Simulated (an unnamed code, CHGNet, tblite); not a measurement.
**2H WSe2: properties by level of theory**

Reference values: lattice constant a 3.282 Å (measured, 300 K, not corrected to a static lattice; as tabulated in arXiv:1605.07067); lattice parameter c 12.96 Å (measured, 300 K, no zero-point or thermal correction; as tabulated in arXiv:1605.07067).

```tsv
level (code)	equilibrium lattice constant a (Å)	c axis length (Å)
GFN2-xTB (tblite)	3.398	12.337
CHGNet-r²SCAN (CHGNet)	…	13.760
LDA (unnamed code)	…	12.819
PBE-D4 (unnamed code)	3.279	…
r²SCAN+rVV10 (unnamed code)	3.300	13.148
HSE06 (unnamed code)	3.287	…
```

Q: Fill in the missing entries.

A: 
- CHGNet-r²SCAN (CHGNet), equilibrium lattice constant a (Å): 3.321
- LDA (unnamed code), equilibrium lattice constant a (Å): 3.250
- PBE-D4 (unnamed code), c axis length (Å): 12.833
- HSE06 (unnamed code), c axis length (Å): 14.658

Differences from the reference values (errors of the level alone only where the reference is corrected to a static lattice):

| level | lattice constant a (%) | lattice parameter c (%) |
|---|---|---|
| GFN2-xTB | +3.53 | -4.81 |
| CHGNet-r²SCAN | +1.19 | +6.17 |
| LDA | -0.98 | -1.09 |
| PBE-D4 | -0.09 | -0.98 |
| r²SCAN+rVV10 | +0.55 | +1.45 |
| HSE06 | +0.15 | +13.1 |

Nearest: lattice constant a, not ranked (reference at room or unstated temperature); lattice parameter c, not ranked (reference at room or unstated temperature).

Machine-learned potentials (CHGNet-r²SCAN) are trained on DFT data, which may include these solids.

Caveats: the cell comes from a level without a dispersion term, which matters for the spacing of layers, chains or molecules (LDA, HSE06); the method was fitted mainly to molecules (GFN2-xTB); the run uses a supercell at the zone centre in place of a k mesh (GFN2-xTB). The unnamed code's density-functional and Hartree–Fock values are scalar-relativistic unless marked +SOC, with PAW data made under PBE.

Differences are worked out from the printed values.

Computed values are for the static lattice.
